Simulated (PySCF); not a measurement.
# SVWN5/6-31G(d) (spherical functions) run of C4H8 (isobutene)

What is the energy change on altering one bond length of C4H8 (isobutene) at SVWN5/6-31G* (spherical functions)? The job is set up through a Python script.

The calculation is run with PySCF 2.14.0.

1 further run of the same task is left out (set aside as unsound or not needed).

**The experiment to reproduce.**

NIST CCCBDB quotes, for the gas: dipole moment 0.5 D.

The runs below are set against these values where they give the same quantity.

## Step 1: The structure to begin with

C4H8: 12 atoms, total charge 0, spin state singlet. SMILES: `C=C(C)C`. The shape is that of a PBE0-D4/def2-TZVP optimisation.

Bond lengths: C1–C2 1.329 Å, C2–C3 1.496 Å, C2–C4 1.496 Å, C1–H5 1.085 Å, C1–H6 1.085 Å, C3–H7 1.095 Å, C3–H8 1.091 Å, C3–H9 1.095 Å, C4–H10 1.095 Å, C4–H11 1.091 Å, C4–H12 1.095 Å. Some angles: C1–C2–C3 122.2°, C1–C2–C4 122.2°, C3–C2–C4 115.7°, C2–C1–H5 121.4°, C2–C1–H6 121.4°, C2–C3–H7 110.8°, C2–C3–H8 111.8°, C2–C3–H9 110.8°, C2–C4–H10 110.8°, C2–C4–H11 111.8°.

## Step 2: The energy at SVWN5/6-31G(d) (spherical functions)

job.py reads:

```python
from pyscf import gto, dft

mol = gto.M(
    atom='''
C     -1.084930     2.667311    -0.474113
C     -0.151386     0.371690    -0.066103
C      0.100080    -0.710102     2.532970
C      0.716395    -1.296503    -2.176265
H     -1.257575     3.430117    -2.368507
H     -1.708501     3.858386     1.072798
H     -0.976365    -2.469702     2.702894
H     -0.565387     0.601481     3.976570
H      2.072330    -1.186200     2.942171
H     -0.337014    -3.078118    -2.184070
H      0.480557    -0.393403    -4.013627
H      2.711833    -1.794975    -1.944717
''',
    max_memory=1860,
    basis='6-31g*',
    unit='bohr',
    verbose=3,
    spin=0,
    charge=0,
)

myscf = dft.RKS(mol)
myscf.xc = 'svwn'
myscf.conv_tol = 1e-10
myscf.grids.level = 5
myscf.kernel()
if not myscf.converged:
    myscf = myscf.newton().run(myscf.mo_coeff, myscf.mo_occ)

e_final = myscf.e_tot
print('E = %.10f Eh' % e_final)
```

On the command line:

```
$ OMP_NUM_THREADS=1 python job.py
```

The log of the run:

```text
converged SCF energy = -155.704327892562
E = -155.7043278926 Eh
```

Run time: 12 s. Hardware: 1 thread of Arm Neoverse V1, shared host; peak memory 0.24 GiB.

## Step 3: The distorted shape

calc.py reads:

```python
from pyscf import gto, dft

molecule = gto.M(
    atom='''
C     -1.345271     3.167784     0.158954
C     -0.411728     0.872163     0.566965
C     -0.160262    -0.209629     3.166038
C      0.716395    -1.296503    -2.176265
H     -1.517917     3.930591    -1.735439
H     -1.968843     4.358859     1.705865
H     -1.236707    -1.969229     3.335962
H     -0.825729     1.101954     4.609637
H      1.811988    -0.685727     3.575239
H     -0.337014    -3.078118    -2.184070
H      0.480557    -0.393403    -4.013627
H      2.711833    -1.794975    -1.944717
''',
    max_memory=1860,
    unit='bohr',
    charge=0,
    basis='6-31g*',
    verbose=3,
)

calc0 = dft.RKS(molecule)
calc0.xc = 'svwn'
calc0.conv_tol = 1e-10
calc0.grids.level = 5
calc0.kernel()
if not calc0.converged:
    calc0 = calc0.newton().run(calc0.mo_coeff, calc0.mo_occ)

e_tot = calc0.e_tot
print('E = %.10f Eh' % e_tot)
```

On the command line:

```
$ OMP_NUM_THREADS=1 python calc.py
```

The log of the run:

```text
converged SCF energy = -155.647606232484
E = -155.6476062325 Eh
```

Wall time 13 s (1 thread of Arm Neoverse V1, shared host); peak memory 0.24 GiB.

## Step 4: Summary of results

Level: SVWN5/6-31G* (spherical functions).

```
                                                         quantity          value
                                        first shape: total energy  -155.70433 Eh
                                       first shape: dipole moment         0.60 D
                                         first shape: HOMO energy       -5.70 eV
                                         first shape: LUMO energy       -0.10 eV
                                       first shape: HOMO–LUMO gap        5.60 eV
                                    distorted shape: total energy  -155.64761 Eh
                                   distorted shape: dipole moment         0.51 D
                                     distorted shape: HOMO energy       -5.89 eV
                                     distorted shape: LUMO energy       -0.11 eV
                                   distorted shape: HOMO–LUMO gap        5.79 eV
energy change with the C2–C4 bond stretched from 1.496 to 1.944 Å       1.543 eV
```

What this shows: With the C2–C4 bond stretched from 1.496 to 1.944 Å the energy rises by 1.54 eV (149 kJ/mol). The first shape isn't relaxed at this level, so the change isn't measured from a minimum. The measured dipole moment is 0.50 D (NIST CCCBDB); the computed value is 0.10 D (21 %) too high. Mulliken charges (distorted shape) run from -0.61 on C3 to +0.23 on C2.
